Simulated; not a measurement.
# B2Cl (quartet): PBE, r2SCAN, PBE0, B3LYP, r2SCAN0, BHLYP over vertical spin and charge gaps and displaced geometries, cc-pVDZ, part 2 of 3

Gaussian basis; cc-pVDZ, all electrons in the functionals.

## 17. PBE0, charge 0, doublet

The input, in.yaml:

```yaml
crystal:
  periodic: [false, false, false]
  atoms:
    - {symbol: B, position_ang: [0.000000, 0.000000, -1.572000]}
    - {symbol: B, position_ang: [0.000000, 0.000000, -0.055600]}
    - {symbol: Cl, position_ang: [0.000000, 0.000000, 1.627600]}
basis:
  gaussian: {orbitals: cc-pVDZ}
magnetization: {spin_polarized: true, initial_magnetization: 1}
hamiltonian: {xc: {name: PBE0}}
output: {orbitals: {seedname: orbitals}}
```

Started as:

```console
dft run in.yaml --threads 1 --pin off --events-out ev --progress --plain --max-ram 2393MiB
```

What it wrote (excerpt; [...] marks lines left out):

```text
Functional definition: PBE0
  name "PBE0"
  cite "Adamo & Barone, J. Chem. Phys. 110, 6158 (1999) doi:10.1063/1.478522"
  cite "Perdew, Burke & Ernzerhof, Phys. Rev. Lett. 77, 3865 (1996) doi:10.1103/PhysRevLett.77.3865"
  parent pbe
[...]
460 factors; integrals over basis functions are off by at most 1.3e-3 eV
[...]
mean field -13864.56595691 eV, -509.5134011761 hartree, gradient 8.6e-7 eV, S^2 1.754883; 11 other end points of the search recorded, 0 dependent functions left out
reference -13864.56597548 eV, -509.5134018585 hartree; 14, 13 occupied and 32, 33 virtual orbitals, 460 factors
Total energy: -13864.56597548 eV, -509.5134018585 hartree
```

Run time: 24 s. Hardware: 1 thread of AMD EPYC, shared host.

From the report: ⟨S²⟩ of the determinant 1.755 (pure doublet: 0.75). The determinant is far from a pure spin state, so its energy mixes those of several spin states (harmless only where they are near-degenerate, as at dissociation).

From charge 0, quartet: +60.5 kJ/mol.

## 18. PBE0, charge 0, sextet

Changes to in.yaml since step 17:

```diff
@@ -8,4 +8,4 @@
   gaussian: {orbitals: cc-pVDZ}
-magnetization: {spin_polarized: true, initial_magnetization: 1}
+magnetization: {spin_polarized: true, initial_magnetization: 5}
 hamiltonian: {xc: {name: PBE0}}
-output: {orbitals: {seedname: orbitals}}
+output: {forces: true, orbitals: {seedname: orbitals}}
```

Launched as before.

What it wrote:

```text
Functional definition: PBE0
  name "PBE0"
  cite "Adamo & Barone, J. Chem. Phys. 110, 6158 (1999) doi:10.1063/1.478522"
  cite "Perdew, Burke & Ernzerhof, Phys. Rev. Lett. 77, 3865 (1996) doi:10.1103/PhysRevLett.77.3865"
  parent pbe
  parameter a = 0.25
  parameter kappa = 0.804
  parameter beta = 0.06672455060314922
  exchange = (1 - a)*pbe_x(kappa = kappa, mu = beta*pi^2/3) + a*exact_x
  correlation = pbe_c(beta = beta)
460 factors; integrals over basis functions are off by at most 1.3e-3 eV
mean field evaluation 1: about -13850.7521 eV, gradient 2.5e1 eV
mean field evaluation 2: about -13831.7797 eV, gradient 5.1e1 eV
mean field evaluation 4: about -13855.3834 eV, gradient 5.0e0 eV
mean field evaluation 8: about -13855.6875 eV, gradient 1.3e-1 eV
mean field evaluation 16: about -13855.6877 eV, gradient 3.0e-5 eV
mean field evaluation 32: about -13855.8841 eV, gradient 1.1e-2 eV
mean field evaluation 64: about -13855.7952 eV, gradient 2.5e0 eV
mean field evaluation 96: about -13855.8838 eV, gradient 5.7e-2 eV
mean field evaluation 128: about -13855.8423 eV, gradient 2.6e-1 eV
mean field -13855.88408530 eV, -509.1943482791 hartree, gradient 1.1e-7 eV, S^2 8.758366; 14 other end points of the search recorded, 0 dependent functions left out
the calculation of the forces begins
reference -13855.88410848 eV, -509.1943491311 hartree; 16, 11 occupied and 30, 35 virtual orbitals, 460 factors
WARN: the results are in doubt because the forces break the atoms' symmetry
Total energy: -13855.88410848 eV, -509.1943491311 hartree
Atom 0 at     0.000000     0.000000    -1.572000 Å, force    -0.159388    -0.156444    -4.450861 eV/Å
Atom 1 at     0.000000     0.000000    -0.055600 Å, force     0.302980     0.297385    -0.221391 eV/Å
Atom 2 at     0.000000     0.000000     1.627600 Å, force    -0.143593    -0.140941     4.672252 eV/Å
Dipole moment:     0.014243     0.013980     1.357085 e Å
In doubt: the forces break the atoms' symmetry
```

Run time: 21 s. Hardware: 1 thread of AMD EPYC, shared host.

From the report: ⟨S²⟩ of the determinant 8.758 (pure sextet: 8.75). The program marks this result as in doubt; its last lines say why.

From charge 0, quartet: +898.1 kJ/mol.

## 19. PBE0, charge 1, triplet

Changes to in.yaml since step 18:

```diff
@@ -8,3 +8,4 @@
   gaussian: {orbitals: cc-pVDZ}
-magnetization: {spin_polarized: true, initial_magnetization: 5}
+total_charge: 1
+magnetization: {spin_polarized: true, initial_magnetization: 2}
 hamiltonian: {xc: {name: PBE0}}
```

Launched as before.

What it wrote:

```text
Functional definition: PBE0
  name "PBE0"
  cite "Adamo & Barone, J. Chem. Phys. 110, 6158 (1999) doi:10.1063/1.478522"
  cite "Perdew, Burke & Ernzerhof, Phys. Rev. Lett. 77, 3865 (1996) doi:10.1103/PhysRevLett.77.3865"
  parent pbe
  parameter a = 0.25
  parameter kappa = 0.804
  parameter beta = 0.06672455060314922
  exchange = (1 - a)*pbe_x(kappa = kappa, mu = beta*pi^2/3) + a*exact_x
  correlation = pbe_c(beta = beta)
460 factors; integrals over basis functions are off by at most 1.3e-3 eV
mean field evaluation 1: about -13848.6829 eV, gradient 2.5e1 eV
mean field evaluation 2: about -13771.2385 eV, gradient 9.0e1 eV
mean field evaluation 4: about -13853.9505 eV, gradient 6.7e0 eV
mean field evaluation 8: about -13854.3943 eV, gradient 4.5e-1 eV
mean field evaluation 16: about -13855.9680 eV, gradient 3.1e0 eV
mean field evaluation 32: about -13855.7091 eV, gradient 5.2e0 eV
mean field -13856.06875913 eV, -509.2011349172 hartree, gradient 1.9e-5 eV, S^2 2.002874; 3 other end points of the search recorded, 0 dependent functions left out
the calculation of the forces begins
reference -13856.06878168 eV, -509.2011357460 hartree; 14, 12 occupied and 32, 34 virtual orbitals, 460 factors
Total energy: -13856.06878168 eV, -509.2011357460 hartree
Atom 0 at     0.000000     0.000000    -1.572000 Å, force     0.000000     0.000000    -3.301646 eV/Å
Atom 1 at     0.000000     0.000000    -0.055600 Å, force    -0.000000    -0.000000     5.254954 eV/Å
Atom 2 at     0.000000     0.000000     1.627600 Å, force    -0.000000     0.000000    -1.953308 eV/Å
Dipole moment:    -0.000000    -0.000000    -0.900958 e Å
```

Run time: 8.5 s. Hardware: 1 thread of AMD EPYC, shared host.

From the report: ⟨S²⟩ of the determinant 2.003 (pure triplet: 2.00).

From charge 0, quartet: +880.3 kJ/mol.

## 20. PBE0, charge 1, quintet

Changes to in.yaml since step 19:

```diff
@@ -9,4 +9,4 @@
 total_charge: 1
-magnetization: {spin_polarized: true, initial_magnetization: 2}
+magnetization: {spin_polarized: true, initial_magnetization: 4}
 hamiltonian: {xc: {name: PBE0}}
-output: {forces: true, orbitals: {seedname: orbitals}}
+output: {orbitals: {seedname: orbitals}}
```

Launched as before.

What it wrote (excerpt; [...] marks lines left out):

```text
Functional definition: PBE0
  name "PBE0"
  cite "Adamo & Barone, J. Chem. Phys. 110, 6158 (1999) doi:10.1063/1.478522"
  cite "Perdew, Burke & Ernzerhof, Phys. Rev. Lett. 77, 3865 (1996) doi:10.1103/PhysRevLett.77.3865"
  parent pbe
[...]
460 factors; integrals over basis functions are off by at most 1.3e-3 eV
[...]
mean field -13851.93204609 eV, -509.0491135172 hartree, gradient 3.9e-5 eV, S^2 6.006836; 2 other end points of the search recorded, 0 dependent functions left out
reference -13851.93206913 eV, -509.0491143637 hartree; 15, 11 occupied and 31, 35 virtual orbitals, 460 factors
Total energy: -13851.93206913 eV, -509.0491143637 hartree
```

Wall time 3.6 s (1 thread of AMD EPYC, shared host).

From the report: ⟨S²⟩ of the determinant 6.007 (pure quintet: 6.00).

From charge 0, quartet: +1279.4 kJ/mol.

## 21. PBE0, displaced geometry v1

The input, in.yaml:

```yaml
crystal:
  periodic: [false, false, false]
  atoms:
    - {symbol: B, position_ang: [-0.015433, -0.009008, -1.550360]}
    - {symbol: B, position_ang: [-0.016266, -0.025151, -0.045113]}
    - {symbol: Cl, position_ang: [0.031698, 0.034159, 1.595473]}
basis:
  gaussian: {orbitals: cc-pVDZ}
magnetization: {spin_polarized: true, initial_magnetization: 3}
hamiltonian: {xc: {name: PBE0}}
output: {orbitals: {seedname: orbitals}}
```

Launched as before.

What it wrote (excerpt; [...] marks lines left out):

```text
Functional definition: PBE0
  name "PBE0"
  cite "Adamo & Barone, J. Chem. Phys. 110, 6158 (1999) doi:10.1063/1.478522"
  cite "Perdew, Burke & Ernzerhof, Phys. Rev. Lett. 77, 3865 (1996) doi:10.1103/PhysRevLett.77.3865"
  parent pbe
[...]
460 factors; integrals over basis functions are off by at most 1.3e-3 eV
[...]
mean field -13865.13422270 eV, -509.5342845586 hartree, gradient 1.3e-5 eV, S^2 3.751935; 0 other end points of the search recorded, 0 dependent functions left out
reference -13865.13424273 eV, -509.5342852947 hartree; 15, 12 occupied and 31, 34 virtual orbitals, 460 factors
Total energy: -13865.13424273 eV, -509.5342852947 hartree
```

Run time: 3.2 s. Hardware: 1 thread of AMD EPYC, shared host.

From the report: ⟨S²⟩ of the determinant 3.752 (pure quartet: 3.75).

From charge 0, quartet: +5.6 kJ/mol.

## 22. PBE0, displaced geometry v2

The input, in.yaml:

```yaml
crystal:
  periodic: [false, false, false]
  atoms:
    - {symbol: B, position_ang: [0.084376, 0.005225, -1.577002]}
    - {symbol: B, position_ang: [-0.080498, 0.013599, -0.049009]}
    - {symbol: Cl, position_ang: [-0.003878, -0.018825, 1.626011]}
basis:
  gaussian: {orbitals: cc-pVDZ}
magnetization: {spin_polarized: true, initial_magnetization: 3}
hamiltonian: {xc: {name: PBE0}}
output: {orbitals: {seedname: orbitals}}
```

Same command.

What it wrote (excerpt; [...] marks lines left out):

```text
Functional definition: PBE0
  name "PBE0"
  cite "Adamo & Barone, J. Chem. Phys. 110, 6158 (1999) doi:10.1063/1.478522"
  cite "Perdew, Burke & Ernzerhof, Phys. Rev. Lett. 77, 3865 (1996) doi:10.1103/PhysRevLett.77.3865"
  parent pbe
[...]
460 factors; integrals over basis functions are off by at most 1.2e-3 eV
[...]
mean field -13865.16846127 eV, -509.5355428030 hartree, gradient 7.1e-6 eV, S^2 3.752238; 0 other end points of the search recorded, 0 dependent functions left out
reference -13865.16848158 eV, -509.5355435494 hartree; 15, 12 occupied and 31, 34 virtual orbitals, 460 factors
Total energy: -13865.16848158 eV, -509.5355435494 hartree
```

Wall time 5.5 s (1 thread of AMD EPYC, shared host).

From the report: ⟨S²⟩ of the determinant 3.752 (pure quartet: 3.75).

From charge 0, quartet: +2.3 kJ/mol.

## 23. B3LYP, charge 0, quartet

The input, in.yaml:

```yaml
crystal:
  periodic: [false, false, false]
  atoms:
    - {symbol: B, position_ang: [0.000000, 0.000000, -1.572000]}
    - {symbol: B, position_ang: [0.000000, 0.000000, -0.055600]}
    - {symbol: Cl, position_ang: [0.000000, 0.000000, 1.627600]}
basis:
  gaussian: {orbitals: cc-pVDZ}
magnetization: {spin_polarized: true, initial_magnetization: 3}
hamiltonian: {xc: {name: B3LYP}}
```

Launched as before.

What it wrote (excerpt; [...] marks lines left out):

```text
Functional definition: B3LYP
  name "B3LYP"
  cite "Stephens, Devlin, Chabalowski & Frisch, J. Phys. Chem. 98, 11623 (1994) doi:10.1021/j100096a001"
  cite "Becke, Phys. Rev. A 38, 3098 (1988) doi:10.1103/PhysRevA.38.3098"
  cite "Lee, Yang & Parr, Phys. Rev. B 37, 785 (1988) doi:10.1103/PhysRevB.37.785"
  cite "Vosko, Wilk & Nusair, Can. J. Phys. 58, 1200 (1980) doi:10.1139/p80-159"
[...]
460 factors; integrals over basis functions are off by at most 1.3e-3 eV
[...]
mean field -13871.56391878 eV, -509.7705715316 hartree, gradient 5.2e-5 eV, S^2 3.751632; 0 other end points of the search recorded, 0 dependent functions left out
reference -13871.56409507 eV, -509.7705780099 hartree; 15, 12 occupied and 31, 34 virtual orbitals, 460 factors
Total energy: -13871.56409507 eV, -509.7705780099 hartree
```

Run time: 3.1 s. Hardware: 1 thread of AMD EPYC, shared host.

From the report: ⟨S²⟩ of the determinant 3.752 (pure quartet: 3.75).

## 24. B3LYP, charge 0, doublet

Changes to in.yaml since step 23:

```diff
@@ -8,3 +8,3 @@
   gaussian: {orbitals: cc-pVDZ}
-magnetization: {spin_polarized: true, initial_magnetization: 3}
+magnetization: {spin_polarized: true, initial_magnetization: 1}
 hamiltonian: {xc: {name: B3LYP}}
```

Same command.

What it wrote (excerpt; [...] marks lines left out):

```text
Functional definition: B3LYP
  name "B3LYP"
  cite "Stephens, Devlin, Chabalowski & Frisch, J. Phys. Chem. 98, 11623 (1994) doi:10.1021/j100096a001"
  cite "Becke, Phys. Rev. A 38, 3098 (1988) doi:10.1103/PhysRevA.38.3098"
  cite "Lee, Yang & Parr, Phys. Rev. B 37, 785 (1988) doi:10.1103/PhysRevB.37.785"
  cite "Vosko, Wilk & Nusair, Can. J. Phys. 58, 1200 (1980) doi:10.1139/p80-159"
[...]
460 factors; integrals over basis functions are off by at most 1.3e-3 eV
[...]
mean field -13871.06608496 eV, -509.7522764758 hartree, gradient 2.0e-6 eV, S^2 1.753712; 14 other end points of the search recorded, 0 dependent functions left out
reference -13871.06625885 eV, -509.7522828665 hartree; 14, 13 occupied and 32, 33 virtual orbitals, 460 factors
Total energy: -13871.06625885 eV, -509.7522828665 hartree
```

Wall time 25 s (1 thread of AMD EPYC, shared host).

From the report: ⟨S²⟩ of the determinant 1.754 (pure doublet: 0.75). The determinant is far from a pure spin state, so its energy mixes those of several spin states (harmless only where they are near-degenerate, as at dissociation).

From charge 0, quartet: +48.0 kJ/mol.

## 25. B3LYP, charge 0, sextet

Changes to in.yaml since step 24:

```diff
@@ -8,3 +8,3 @@
   gaussian: {orbitals: cc-pVDZ}
-magnetization: {spin_polarized: true, initial_magnetization: 1}
+magnetization: {spin_polarized: true, initial_magnetization: 5}
 hamiltonian: {xc: {name: B3LYP}}
```

The command is unchanged.

What it wrote (excerpt; [...] marks lines left out):

```text
Functional definition: B3LYP
  name "B3LYP"
  cite "Stephens, Devlin, Chabalowski & Frisch, J. Phys. Chem. 98, 11623 (1994) doi:10.1021/j100096a001"
  cite "Becke, Phys. Rev. A 38, 3098 (1988) doi:10.1103/PhysRevA.38.3098"
  cite "Lee, Yang & Parr, Phys. Rev. B 37, 785 (1988) doi:10.1103/PhysRevB.37.785"
  cite "Vosko, Wilk & Nusair, Can. J. Phys. 58, 1200 (1980) doi:10.1139/p80-159"
[...]
460 factors; integrals over basis functions are off by at most 1.3e-3 eV
[...]
mean field -13862.11824904 eV, -509.4234495711 hartree, gradient 1.1e-5 eV, S^2 8.754243; 19 other end points of the search recorded, 0 dependent functions left out
reference -13862.11844620 eV, -509.4234568165 hartree; 16, 11 occupied and 30, 35 virtual orbitals, 460 factors
Total energy: -13862.11844620 eV, -509.4234568165 hartree
```

It took 23 s on 1 thread of AMD EPYC, shared host.

From the report: ⟨S²⟩ of the determinant 8.754 (pure sextet: 8.75).

From charge 0, quartet: +911.4 kJ/mol.

## 26. B3LYP, charge 1, triplet

Changes to in.yaml since step 25:

```diff
@@ -8,3 +8,4 @@
   gaussian: {orbitals: cc-pVDZ}
-magnetization: {spin_polarized: true, initial_magnetization: 5}
+total_charge: 1
+magnetization: {spin_polarized: true, initial_magnetization: 2}
 hamiltonian: {xc: {name: B3LYP}}
```

The command is unchanged.

What it wrote (excerpt; [...] marks lines left out):

```text
Functional definition: B3LYP
  name "B3LYP"
  cite "Stephens, Devlin, Chabalowski & Frisch, J. Phys. Chem. 98, 11623 (1994) doi:10.1021/j100096a001"
  cite "Becke, Phys. Rev. A 38, 3098 (1988) doi:10.1103/PhysRevA.38.3098"
  cite "Lee, Yang & Parr, Phys. Rev. B 37, 785 (1988) doi:10.1103/PhysRevB.37.785"
  cite "Vosko, Wilk & Nusair, Can. J. Phys. 58, 1200 (1980) doi:10.1139/p80-159"
[...]
460 factors; integrals over basis functions are off by at most 1.3e-3 eV
[...]
mean field -13862.61426630 eV, -509.4416778690 hartree, gradient 2.3e-5 eV, S^2 2.002070; 3 other end points of the search recorded, 0 dependent functions left out
reference -13862.61446019 eV, -509.4416849944 hartree; 14, 12 occupied and 32, 34 virtual orbitals, 460 factors
Total energy: -13862.61446019 eV, -509.4416849944 hartree
```

Run time: 8 s. Hardware: 1 thread of AMD EPYC, shared host.

From the report: ⟨S²⟩ of the determinant 2.002 (pure triplet: 2.00).

From charge 0, quartet: +863.5 kJ/mol.

## 27. B3LYP, charge 1, quintet

Changes to in.yaml since step 26:

```diff
@@ -9,3 +9,3 @@
 total_charge: 1
-magnetization: {spin_polarized: true, initial_magnetization: 2}
+magnetization: {spin_polarized: true, initial_magnetization: 4}
 hamiltonian: {xc: {name: B3LYP}}
```

The command is unchanged.

What it wrote (excerpt; [...] marks lines left out):

```text
Functional definition: B3LYP
  name "B3LYP"
  cite "Stephens, Devlin, Chabalowski & Frisch, J. Phys. Chem. 98, 11623 (1994) doi:10.1021/j100096a001"
  cite "Becke, Phys. Rev. A 38, 3098 (1988) doi:10.1103/PhysRevA.38.3098"
  cite "Lee, Yang & Parr, Phys. Rev. B 37, 785 (1988) doi:10.1103/PhysRevB.37.785"
  cite "Vosko, Wilk & Nusair, Can. J. Phys. 58, 1200 (1980) doi:10.1139/p80-159"
[...]
460 factors; integrals over basis functions are off by at most 1.3e-3 eV
[...]
mean field -13858.29333491 eV, -509.2828865695 hartree, gradient 2.3e-5 eV, S^2 6.004865; 1 other end points of the search recorded, 0 dependent functions left out
reference -13858.29352863 eV, -509.2828936886 hartree; 15, 11 occupied and 31, 35 virtual orbitals, 460 factors
Total energy: -13858.29352863 eV, -509.2828936886 hartree
```

It took 3.9 s on 1 thread of AMD EPYC, shared host.

From the report: ⟨S²⟩ of the determinant 6.005 (pure quintet: 6.00).

From charge 0, quartet: +1280.4 kJ/mol.

## 28. B3LYP, displaced geometry v1

The input, in.yaml:

```yaml
crystal:
  periodic: [false, false, false]
  atoms:
    - {symbol: B, position_ang: [-0.015433, -0.009008, -1.550360]}
    - {symbol: B, position_ang: [-0.016266, -0.025151, -0.045113]}
    - {symbol: Cl, position_ang: [0.031698, 0.034159, 1.595473]}
basis:
  gaussian: {orbitals: cc-pVDZ}
magnetization: {spin_polarized: true, initial_magnetization: 3}
hamiltonian: {xc: {name: B3LYP}}
```

Launched as before.

What it wrote (excerpt; [...] marks lines left out):

```text
Functional definition: B3LYP
  name "B3LYP"
  cite "Stephens, Devlin, Chabalowski & Frisch, J. Phys. Chem. 98, 11623 (1994) doi:10.1021/j100096a001"
  cite "Becke, Phys. Rev. A 38, 3098 (1988) doi:10.1103/PhysRevA.38.3098"
  cite "Lee, Yang & Parr, Phys. Rev. B 37, 785 (1988) doi:10.1103/PhysRevB.37.785"
  cite "Vosko, Wilk & Nusair, Can. J. Phys. 58, 1200 (1980) doi:10.1139/p80-159"
[...]
460 factors; integrals over basis functions are off by at most 1.3e-3 eV
[...]
mean field -13871.49774988 eV, -509.7681398692 hartree, gradient 2.5e-5 eV, S^2 3.751536; 0 other end points of the search recorded, 0 dependent functions left out
reference -13871.49792562 eV, -509.7681463274 hartree; 15, 12 occupied and 31, 34 virtual orbitals, 460 factors
Total energy: -13871.49792562 eV, -509.7681463274 hartree
```

Wall time 2.5 s (1 thread of AMD EPYC, shared host).

From the report: ⟨S²⟩ of the determinant 3.752 (pure quartet: 3.75).

From charge 0, quartet: +6.4 kJ/mol.

## 29. B3LYP, displaced geometry v2

The input, in.yaml:

```yaml
crystal:
  periodic: [false, false, false]
  atoms:
    - {symbol: B, position_ang: [0.084376, 0.005225, -1.577002]}
    - {symbol: B, position_ang: [-0.080498, 0.013599, -0.049009]}
    - {symbol: Cl, position_ang: [-0.003878, -0.018825, 1.626011]}
basis:
  gaussian: {orbitals: cc-pVDZ}
magnetization: {spin_polarized: true, initial_magnetization: 3}
hamiltonian: {xc: {name: B3LYP}}
```

Launched as before.

What it wrote (excerpt; [...] marks lines left out):

```text
Functional definition: B3LYP
  name "B3LYP"
  cite "Stephens, Devlin, Chabalowski & Frisch, J. Phys. Chem. 98, 11623 (1994) doi:10.1021/j100096a001"
  cite "Becke, Phys. Rev. A 38, 3098 (1988) doi:10.1103/PhysRevA.38.3098"
  cite "Lee, Yang & Parr, Phys. Rev. B 37, 785 (1988) doi:10.1103/PhysRevB.37.785"
  cite "Vosko, Wilk & Nusair, Can. J. Phys. 58, 1200 (1980) doi:10.1139/p80-159"
[...]
460 factors; integrals over basis functions are off by at most 1.2e-3 eV
[...]
mean field -13871.53880004 eV, -509.7696484346 hartree, gradient 8.4e-5 eV, S^2 3.751730; 0 other end points of the search recorded, 0 dependent functions left out
reference -13871.53897803 eV, -509.7696549757 hartree; 15, 12 occupied and 31, 34 virtual orbitals, 460 factors
Total energy: -13871.53897803 eV, -509.7696549757 hartree
```

Run time: 4 s. Hardware: 1 thread of AMD EPYC, shared host.

From the report: ⟨S²⟩ of the determinant 3.752 (pure quartet: 3.75).

From charge 0, quartet: +2.4 kJ/mol.

## 30. r2SCAN0, charge 0, quartet

The input, in.yaml:

```yaml
crystal:
  periodic: [false, false, false]
  atoms:
    - {symbol: B, position_ang: [0.000000, 0.000000, -1.572000]}
    - {symbol: B, position_ang: [0.000000, 0.000000, -0.055600]}
    - {symbol: Cl, position_ang: [0.000000, 0.000000, 1.627600]}
basis:
  gaussian: {orbitals: cc-pVDZ}
magnetization: {spin_polarized: true, initial_magnetization: 3}
hamiltonian: {xc: {name: r2SCAN0}}
```

Same command.

What it wrote (excerpt; [...] marks lines left out):

```text
Functional definition: r2SCAN0
  name "r2SCAN0"
  cite "Bursch, Neugebauer, Ehlert & Grimme, J. Chem. Phys. 156, 134105 (2022) doi:10.1063/5.0086040"
  cite "Furness, Kaplan, Ning, Perdew & Sun, J. Phys. Chem. Lett. 11, 8208 (2020) doi:10.1021/acs.jpclett.0c02405"
  cite "Furness, Kaplan, Ning, Perdew & Sun, J. Phys. Chem. Lett. 11, 9248 (2020) doi:10.1021/acs.jpclett.0c03077"
  parent r2scan
[...]
460 factors; integrals over basis functions are off by at most 1.3e-3 eV
[...]
mean field -13869.53099594 eV, -509.6958629952 hartree, gradient 8.4e-5 eV, S^2 3.753512; 0 other end points of the search recorded, 0 dependent functions left out
reference -13869.53100278 eV, -509.6958632463 hartree; 15, 12 occupied and 31, 34 virtual orbitals, 460 factors
Total energy: -13869.53100278 eV, -509.6958632463 hartree
```

It took 4.5 s on 1 thread of AMD EPYC, shared host.

From the report: ⟨S²⟩ of the determinant 3.754 (pure quartet: 3.75).

(Continued in part 3 of 3.)
